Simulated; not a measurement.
B20 (FeSi-type) RuSi was calculated with r²SCAN-D4 (plane waves, PAW).

Run with plane-wave cutoff 500 eV, 8×8×8 k mesh, Fermi–Dirac smearing 0.05 eV, no spin polarisation, scalar-relativistic PAW data made under PBE.

Cell (relaxed at this level):

RuSi is taken in the cubic space group P2₁3 (No. 198), Pearson symbol cP8. Cell: a = 4.691 Å, b = 4.691 Å, c = 4.691 Å, α = 90.00°, β = 90.00°, γ = 90.00°. Si on 4a is surrounded by 4 Ru at 2.375–2.407 Å and 3 Ru at 2.683 Å. Ru on 4a has 4 Si at 2.375–2.407 Å and 3 Si at 2.683 Å and 6 Ru at 2.874 Å. (Neighbours: up to the widest gap in distance over summed covalent radii, below 1.35, at either atom; cation-cation and far metal-metal contacts left out.)

Q: Estimate the band gap that the calculation returns.

A: 
* **band gap**: 0.30 eV (on the SCF k mesh)

Measured, for comparison: band gap 0.28 ± 0.03 eV (temperature not stated, not corrected to a static lattice, resistivity; middle of the range; as tabulated in Tomczak (2018), arXiv:1802.07220).

Spin–orbit coupling is not included.

The computed numbers hold no vibrational or temperature effects.

It cost about 3 core-minutes (a rough figure) of CPU time.

The program is a quantum-chemistry and plane-wave code.
